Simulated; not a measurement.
In DFT-PBE with PAW potentials, WS₂ in the hexagonal phase (P6_3/mmc; W on 2c, S on 4f) relaxes to a = 3.188 Å, c = 14.850 Å. W has 6 nearest neighbours from 2.42 Å (trigonal prismatic); S has 3 nearest neighbours from 2.42 Å (trigonal pyramidal). Its formation energy from the elements is -0.83 eV/atom, with no fitted shifts.

It is gapped at this level: 1.63 eV (indirect). The valence maximum lies at Γ and the conduction minimum at K (2 equivalent valleys). The hole mass is 0.86, 1.5, 1.5 mₑ (principal values).

Measured, for comparison: gap (eV) 1.35 [bulk 2H; room temperature; as given in Carlos M. O. Bastos, Rafael Besse, Juarez L. F. Da Silva et al., Physical Review Materials (2019), arXiv:1903.08112] against 1.63 (no spin–orbit coupling); a (Å) 3.153 [room temperature; 300 K; as given in arXiv:1605.07067] against 3.188; c (Å) 12.323 [room temperature; 300 K; as given in arXiv:1605.07067] against 14.850 (so far off that another phase or state, or a fault of the measured value, is possible). The calculation is for a static lattice.

The cell was relaxed with PBE under the symmetry of its start. No spin polarisation was allowed. The volume lies over 15 % above that of the usual cell of this phase: another minimum, or an error of the functional. A crystal of weakly bound layers computed without a dispersion correction: the cell and the soft elastic constants depend strongly on that. The references are the lowest solids computed at this level, not always the standard phases. Spin–orbit coupling is left out wherever it is not named.

Potentials: the later of the program's two PAW sets.
